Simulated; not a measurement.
TiSi2 in space group Fddd (No. 70; Ti on 8b, Si on 16f), LDA (plane waves, PAW), all energies at zero smearing, with the estimated change up to a 700 eV cutoff added, with one set of potentials and settings (totals compare only within such a set). Cell of 6 atoms (2 Ti, 4 Si): -7339.241 eV.

```json
[
 {"element": "Ti", "reference phase": "P6/mmm, 3 atoms in the cell", "E (eV/atom)": "-2450.3338"},
 {"element": "Si", "reference phase": "Fd-3m, 2 atoms in the cell", "E (eV/atom)": "-608.6500"}
]
```

Formation energy per atom, worked out: (-7339.241 − 2×(-2450.3338) − 4×(-608.6500))/6 = -0.662 eV/atom (-64 kJ per mol of atoms), at 0 K, without zero-point energy or fitted corrections.

Measured, for comparison: ΔH_f (eV/atom) -0.59 [room temperature; 298 K; as given in Amanda Wang, Ryan Kingsbury, Matthew McDermott et al., Scientific Reports (2021), doi:10.1038/s41598-021-94550-5] against -0.66. The calculation is for a static lattice.

Symmetry was held in the LDA relaxation. The run is not spin-polarised. The references are the lowest solids computed at this level, not always the standard phases.

Potentials: the earlier of the program's two PAW sets. The files were generated under PBE; for other functionals the program regenerates the frozen cores, and for LDA and PBEsol the local potential too.
